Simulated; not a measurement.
System: PtS (P4₂/mmc, No. 131). Method: r²SCAN+SOC (PAW).

Settings: plane-wave cutoff 560 eV, 10×10×6 k mesh (along the axes of the cell as run), Fermi–Dirac smearing 0.01 eV, PAW data made under PBE.

Cell (measured lattice):

```xyz
4
Lattice="3.4700 0.0000 0.0000 0.0000 3.4700 0.0000 0.0000 0.0000 6.1000" Properties=species:S:1:pos:R:3 pbc="T T T"
Pt     0.0000     1.7350     0.0000
Pt     1.7350     0.0000     3.0500
S      0.0000     0.0000     1.5250
S      0.0000     0.0000     4.5750
```

Q: What does this level give for the band gap, smallest direct gap on the k points sampled and Γ–Γ gap?

A: 
band gap: 0.74 eV
smallest direct gap on the k points sampled: 0.75 eV
Γ–Γ gap: 5.20 eV

Measured, for comparison: band gap 0.8 eV (room temperature, no zero-point or thermal correction; as tabulated in Setten et al. (2017), arXiv:1709.07349).

Note: cell and atoms aren't relaxed at this level (pressure 2.3 GPa).

Static lattice: no zero-point or thermal effects.

It cost around 7 core-minutes (rough) of CPU time.
